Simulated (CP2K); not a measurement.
**PBE0/TZV2P-MOLOPT-PBE0-GTH (core potential) run of CHCl2F (dichlorofluoromethane)**

Aim: the vertical singlet–triplet gap of CHCl2F (dichlorofluoromethane) at PBE0/TZV2P-MOLOPT-PBE0-GTH (core potential), from 2 runs. 

The calculation is run with CP2K 2026.2.

**What was measured.**

From NIST CCCBDB, for the gas: dipole moment 1.29 D.

How close the calculation comes is told below.

### 1 The structure to begin with

CHCl2F has 5 atoms, charge 0, and is taken as a singlet. SMILES: `FC(Cl)Cl`. The coordinates come from a PBE0-D4/def2-TZVP relaxation.

Bond lengths: F1–C2 1.340 Å, C2–Cl3 1.759 Å, C2–Cl4 1.759 Å, C2–H5 1.088 Å. Angles: F1–C2–Cl3 109.4°, F1–C2–Cl4 109.4°, Cl3–C2–Cl4 111.6°, F1–C2–H5 109.7°, Cl3–C2–H5 108.4°, Cl4–C2–H5 108.4°.

### 2 The energy at PBE0/TZV2P-MOLOPT-PBE0-GTH (core potential)

Contents of run.inp:

```
&GLOBAL
    PROJECT_NAME run
    RUN_TYPE ENERGY
    PRINT_LEVEL MEDIUM
&END GLOBAL

&FORCE_EVAL
    METHOD QS
    &DFT
        BASIS_SET_FILE_NAME BASIS_MOLOPT_UZH
        BASIS_SET_FILE_NAME BASIS_ADMM_UZH
        POTENTIAL_FILE_NAME POTENTIAL_UZH
        &QS
            METHOD GPW
            EPS_DEFAULT 1.0E-10
        &END QS
        &MGRID
            CUTOFF 400
            REL_CUTOFF 50
            NGRIDS 4
        &END MGRID
        &POISSON
            PERIODIC NONE
            POISSON_SOLVER MULTIPOLE
        &END POISSON
        &SCF
            SCF_GUESS ATOMIC
            EPS_SCF 1.0E-06
            MAX_SCF 80
            ADDED_MOS 3
            &DIAGONALIZATION
                ALGORITHM STANDARD
            &END DIAGONALIZATION
            &MIXING
                METHOD DIRECT_P_MIXING
                ALPHA 0.4
            &END MIXING
        &END SCF
        &XC
            &XC_FUNCTIONAL
                &PBE
                    SCALE_X 0.75
                    SCALE_C 1.0
                &END PBE
            &END XC_FUNCTIONAL
            &HF
                FRACTION 0.25
                &SCREENING
                    EPS_SCHWARZ 1.0E-09
                &END SCREENING
                &MEMORY
                    MAX_MEMORY 1050
                &END MEMORY
            &END HF
        &END XC
        &AUXILIARY_DENSITY_MATRIX_METHOD
            ADMM_TYPE ADMMS
            EXCH_CORRECTION_FUNC PBEX
        &END AUXILIARY_DENSITY_MATRIX_METHOD
        &PRINT
            &MOMENTS
                PERIODIC F
                REFERENCE COM
                MAX_MOMENT 1
            &END MOMENTS
            &MO ON
                ENERGIES T
                OCCUPATION_NUMBERS T
                NDIGITS 6
                &EACH
                    QS_SCF 0
                &END EACH
                ADD_LAST NUMERIC
            &END MO
            &HIRSHFELD OFF
            &END HIRSHFELD
        &END PRINT
    &END DFT
    &SUBSYS
        &CELL
            ABC 9.6 9 9.4
            PERIODIC NONE
        &END CELL
        &COORD
            UNIT bohr
            F     -1.1160722     0.2503887     2.3251190
            C      0.0120942     0.1878388     0.0580146
            Cl     2.7588112    -1.6758091     0.2398062
            Cl    -2.1172492    -0.9924842    -2.2054994
            H      0.5567133     2.0907930    -0.4960531
        &END COORD
        &TOPOLOGY
            &CENTER_COORDINATES
            &END CENTER_COORDINATES
        &END TOPOLOGY
        &KIND F
            BASIS_SET ORB TZV2P-MOLOPT-PBE0-GTH-q7
            BASIS_SET AUX_FIT admm-tzp-q7
            POTENTIAL GTH-PBE0-q7
        &END KIND
        &KIND C
            BASIS_SET ORB TZV2P-MOLOPT-PBE0-GTH-q4
            BASIS_SET AUX_FIT admm-tzp-q4
            POTENTIAL GTH-PBE0-q4
        &END KIND
        &KIND Cl
            BASIS_SET ORB TZV2P-MOLOPT-PBE0-GTH-q7
            BASIS_SET AUX_FIT admm-tzp-q7
            POTENTIAL GTH-PBE0-q7
        &END KIND
        &KIND H
            BASIS_SET ORB TZV2P-MOLOPT-PBE0-GTH-q1
            BASIS_SET AUX_FIT admm-tzp-q1
            POTENTIAL GTH-PBE0-q1
        &END KIND
    &END SUBSYS
&END FORCE_EVAL
```

Run with:

```sh
$ OMP_NUM_THREADS=1 cp2k.psmp -i run.inp > run.out 2>&1
```

What it wrote:

```text
CP2K| version string:                                       CP2K version 2026.2
[...]
 GLOBAL| Method name                                                        CP2K
[...]
 GLOBAL| Run type                                                         ENERGY
[...]
 DFT| Spin restricted Kohn-Sham (RKS) calculation                            RKS
 DFT| Multiplicity                                                             1
[...]
 DFT| Charge                                                                   0
[...]
 FUNCTIONAL| PBE:
 QS| Method:                                                                 GPW
[...]
 QS| Density cutoff [a.u.]:                                                200.0
[...]
 QS| Relative density cutoff [a.u.]:                                        25.0
[...]
                             - Atoms:                                          5
[...]
                             - Spherical basis functions:                    130
[...]
 Number of electrons:                                                         26
[...]
     1 P_Mix/Diag. 0.40E+00    3.5     2.06795959       -58.6889704955 -5.87E+01
[...]
    14 DIIS/Diag.  0.33E-05    2.1     0.00000087       -60.4648781218 -2.80E-11
  *** SCF run converged in    14 steps ***
[...]
  Overlap energy of the core charge distribution:               0.00000038755792
  Self energy of the core charge distribution:               -147.21057414304312
  Core Hamiltonian energy:                                     38.15778985147841
  Hartree energy:                                              61.12536510842422
  Exchange-correlation energy:                                 -9.65850468597246
  Hartree-Fock Exchange energy:                                -2.87895464028604
  Total energy:                                               -60.46487812184107
[...]
                     Mulliken Population Analysis
 #  Atom  Element  Kind  Atomic population                           Net charge
       1     F        1          7.161815                             -0.161815
       2     C        2          3.661842                              0.338158
       3     Cl       3          7.146625                             -0.146625
       4     Cl       3          7.146591                             -0.146591
       5     H        4          0.883128                              0.116872
 # Total charge                             26.000000                 -0.000000
[...]
  Dipole moment [Debye]
    X=  0.4122920E+00 Y=  0.1095947E+01 Z= -0.5108385E+00  Total=      1.2775134
 ENERGY| Total FORCE_EVAL ( QS ) energy [hartree]            -60.464878121841068
[...]
```

Run time: 33 s. Hardware: 1 thread of Arm Neoverse V1, shared host; peak memory 0.87 GiB.

### 3 The triplet, same level

Contents of mol.inp:

```
&GLOBAL
    PROJECT_NAME mol
    RUN_TYPE ENERGY
    PRINT_LEVEL MEDIUM
&END GLOBAL

&FORCE_EVAL
    METHOD Quickstep
    &DFT
        BASIS_SET_FILE_NAME BASIS_MOLOPT_UZH
        BASIS_SET_FILE_NAME BASIS_ADMM_UZH
        POTENTIAL_FILE_NAME POTENTIAL_UZH
        MULTIPLICITY 3
        UKS T
        &QS
            METHOD GPW
            EPS_DEFAULT 1.0E-10
        &END QS
        &MGRID
            CUTOFF 400
            REL_CUTOFF 50
            NGRIDS 4
        &END MGRID
        &POISSON
            PERIODIC NONE
            POISSON_SOLVER MULTIPOLE
        &END POISSON
        &SCF
            SCF_GUESS ATOMIC
            EPS_SCF 1.0E-06
            MAX_SCF 30
            &OT
                MINIMIZER DIIS
                PRECONDITIONER FULL_ALL
            &END OT
            &OUTER_SCF
                EPS_SCF 1.0E-06
                MAX_SCF 5
            &END OUTER_SCF
        &END SCF
        &XC
            &XC_FUNCTIONAL
                &PBE
                    SCALE_X 0.75
                    SCALE_C 1.0
                &END PBE
            &END XC_FUNCTIONAL
            &HF
                FRACTION 0.25
                &SCREENING
                    EPS_SCHWARZ 1.0E-09
                &END SCREENING
                &MEMORY
                    MAX_MEMORY 1050
                &END MEMORY
            &END HF
        &END XC
        &AUXILIARY_DENSITY_MATRIX_METHOD
            ADMM_TYPE ADMMS
            EXCH_CORRECTION_FUNC PBEX
        &END AUXILIARY_DENSITY_MATRIX_METHOD
        &PRINT
            &MOMENTS
                PERIODIC F
                REFERENCE COM
                MAX_MOMENT 1
            &END MOMENTS
            &MO_CUBES
                NLUMO 5
                NHOMO -1
                WRITE_CUBE F
            &END MO_CUBES
            &HIRSHFELD OFF
            &END HIRSHFELD
        &END PRINT
    &END DFT
    &SUBSYS
        &CELL
            ABC 9.6 9 9.4
            PERIODIC NONE
        &END CELL
        &COORD
            F     -0.590600     0.132500     1.230400
            C      0.006400     0.099400     0.030700
            Cl     1.459900    -0.886800     0.126900
            Cl    -1.120400    -0.525200    -1.167100
            H      0.294600     1.106400    -0.262500
        &END COORD
        &TOPOLOGY
            &CENTER_COORDINATES
            &END CENTER_COORDINATES
        &END TOPOLOGY
        &KIND F
            BASIS_SET ORB TZV2P-MOLOPT-PBE0-GTH-q7
            BASIS_SET AUX_FIT admm-tzp-q7
            POTENTIAL GTH-PBE0-q7
        &END KIND
        &KIND C
            BASIS_SET ORB TZV2P-MOLOPT-PBE0-GTH-q4
            BASIS_SET AUX_FIT admm-tzp-q4
            POTENTIAL GTH-PBE0-q4
        &END KIND
        &KIND Cl
            BASIS_SET ORB TZV2P-MOLOPT-PBE0-GTH-q7
            BASIS_SET AUX_FIT admm-tzp-q7
            POTENTIAL GTH-PBE0-q7
        &END KIND
        &KIND H
            BASIS_SET ORB TZV2P-MOLOPT-PBE0-GTH-q1
            BASIS_SET AUX_FIT admm-tzp-q1
            POTENTIAL GTH-PBE0-q1
        &END KIND
    &END SUBSYS
&END FORCE_EVAL
```

Run with:

```sh
$ OMP_NUM_THREADS=1 cp2k.psmp mol.inp > mol.out
```

What it wrote (excerpt; [...] marks lines left out):

```text
CP2K| version string:                                       CP2K version 2026.2
[...]
 GLOBAL| Method name                                                        CP2K
[...]
 GLOBAL| Run type                                                         ENERGY
[...]
 DFT| Spin unrestricted (spin-polarized) Kohn-Sham calculation               UKS
 DFT| Multiplicity                                                             3
[...]
 DFT| Charge                                                                   0
[...]
 FUNCTIONAL| PBE:
 QS| Method:                                                                 GPW
[...]
 QS| Density cutoff [a.u.]:                                                200.0
[...]
 QS| Relative density cutoff [a.u.]:                                        25.0
[...]
                             - Atoms:                                          5
[...]
                             - Spherical basis functions:                    130
[...]
 Number of electrons:                                                         14
[...]
     1 OT DIIS     0.15E+00    6.8     0.05326748       -58.5796592304 -5.86E+01
[...]
    22 OT DIIS     0.15E+00    5.5     0.00000099       -60.2283860487 -1.74E-08
  *** SCF run converged in    22 steps ***
[...]
  Overlap energy of the core charge distribution:               0.00000038755788
  Self energy of the core charge distribution:               -147.21057414304312
  Core Hamiltonian energy:                                     38.48140623726592
  Hartree energy:                                              61.04460580496425
  Exchange-correlation energy:                                 -9.67076091232365
  Hartree-Fock Exchange energy:                                -2.87306342308384
  Total energy:                                               -60.22838604866255
[...]
                     Mulliken Population Analysis
 #  Atom  Element  Kind  Atomic population (alpha,beta) Net charge  Spin moment
       1     F        1         3.591294     3.596895    -0.188188    -0.005601
       2     C        2         2.103049     1.646790     0.250162     0.456259
       3     Cl       3         3.929117     3.149857    -0.078973     0.779260
[...]
  Dipole moment [Debye]
    X=  0.4133596E+00 Y=  0.8815143E+00 Z= -0.5870070E+00  Total=      1.1368865
[...]
 HOMO - LUMO gap [eV] :    2.313832
 ENERGY| Total FORCE_EVAL ( QS ) energy [hartree]            -60.228386048662550
[...]
```

It took 4.9 min on 1 thread of Arm Neoverse V1, shared host; peak memory 1.2 GiB.

### 4 Results

Level: PBE0/TZV2P-MOLOPT-PBE0-GTH (core potential).

| quantity | value |
| --- | --- |
| singlet: total energy | -60.46488 Eh |
| singlet: dipole moment | 1.28 D |
| singlet: HOMO energy | -9.13 eV |
| singlet: LUMO energy | -0.32 eV |
| singlet: HOMO–LUMO gap | 8.82 eV |
| triplet: total energy | -60.22839 Eh |
| triplet: dipole moment | 1.14 D |
| triplet: HOMO energy (highest over α and β) | -2.80 eV |
| triplet: ⟨S²⟩ | 2.009 |
| vertical energy of the triplet above the singlet | 6.435 eV |

In words: At this shape the triplet lies 6.44 eV (148 kcal/mol) above the singlet. At PBE0/TZV2P-MOLOPT-PBE0-GTH: Experiment gives 1.29 D for the dipole moment (NIST CCCBDB), so the computed value is 0.01 D (1.0 %) too low.
